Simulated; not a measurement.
Hf (hcp (Mg type)): measured values beside static-lattice DFT from the program (plane waves, PAW), each functional on its own relaxed cell.

Basis and source of the measured values:
- V: static lattice; 0 K; as given in K. Lejaeghere, V. Van Speybroeck, G. Van Oost et al., Critical reviews in solid state and materials sciences (2013), arXiv:1204.2733
- B₀: static lattice; 0 K; zero-point energy and finite temperature contributions removed; as given in Vázquez-Parga, Fernández-Martínez, Viñes, J. Chem. Theory Comput. (2023), doi:10.1021/acs.jctc.3c00612

```
quantity     measured    PBE  r²SCAN
-----------  --------  -----  ------
V (Å³/atom)     22.30  22.53   22.35
B₀ (GPa)          110    107     111
```

Errors where the measurement is reduced to the static lattice: V: PBE 1.1 %, r²SCAN 0.2 %; B₀: PBE -2.3 %, r²SCAN 0.8 %.

All cells were relaxed under the symmetry of their starts (and spin orders); stability against distortions was not tested throughout. Rows with no word on spin ran without spin polarisation. Spin–orbit coupling is left out wherever it is not named.

Potentials: the earlier of the program's two PAW sets. The files were generated under PBE; for other functionals the program regenerates the frozen cores, and for LDA and PBEsol the local potential too.

The program is a plane-wave DFT code.
